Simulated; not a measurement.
In the unnamed program at the PBE level (PAW), GePt in the orthorhombic phase (Pnma; Ge on 4c, Pt on 4c) relaxes to a = 5.836 Å, b = 3.752 Å, c = 6.164 Å. Against the elements it lies at -0.47 eV/atom, with no fitted shifts.

Electronic character: metallic (no gap).

Measured, for comparison: ΔH_f (eV/atom) -0.47 [room temperature; 298 K; as given in Amanda Wang, Ryan Kingsbury, Matthew McDermott et al., Scientific Reports (2021), doi:10.1038/s41598-021-94550-5] against -0.47. The calculation is for a static lattice.

Symmetry was held in the PBE relaxation. No spin polarisation was allowed. The references are the lowest solids computed at this level, not always the standard phases. Spin–orbit coupling is left out wherever it is not named.

Potentials: the later of the program's two PAW sets.
